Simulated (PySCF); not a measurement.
**Computed and published core binding energies of `FCF`**

The experiment to reproduce (core binding energies): C 1s of C2 296.35 eV [1]; C 1s of C2 296.35 eV [2]; F 1s of F1/F3 693.65 eV [3]. Sources and the comparison follow the method.

Compound: CH2F2.
Bonds: F1–C2, C2–F3. Hydrogens: H4, H5 on C2.

Computed, not measured: PySCF 2.14.0, delta-SCF UKS SCAN, pcX-3 on the ionised atom, pcseg-2 elsewhere, spin-free X2C. These are vertical core ionisation energies against the vacuum level, from separate self-consistent calculations with and without the core hole.

```csv
atom,environment,level,this calculation (eV),reference (eV),difference (eV),source
C2,CF2 carbon,C 1s,296.23,296.35,-0.12,[1]
C2,CF2 carbon,C 1s,296.23,296.35,-0.12,[2]
F1/F3,fluorine of a CF2 group,F 1s,693.64,693.65,-0.01,[3]
```

[1] measured, gas; Thomas, Saethre, Boerve, Bozek, Huttula, Kukk, J. Phys. Chem. A 2004, 108, 4983 (carbon 1s photoelectron spectroscopy of halomethanes) Note: vertical.
[2] measured, gas; Wang, Chong, Molecules 2025, 30, 2887 (The role of exchange energy in modeling core-electron binding energies of strongly polar bonds) Note: vertical.
[3] measured, gas; Chong, Molecules 2021, 26, 1947 (electron spectra of vapor-phase indole and four azaindoles)

Problem. How well does this level of theory reproduce the measurements here?

Solution. Over the 2 different measured values (2 distinct lines) the mean signed difference is -0.06 eV, the mean unsigned one 0.06 eV and the largest 0.12 eV. The calculation is vertical and has no vibrational structure, and measured positions depend on the energy calibration.

The first atom of each set that the bonding makes equivalent was ionised and stands for the set. Geometry: PBE0-D3(BJ)/def2-TZVP; no solvent, vibrations or thermal averaging.

Hardware: Arm Neoverse N1, one thread, shared host. Cost: 15 s of wall time, 0.52 GiB resident at most.
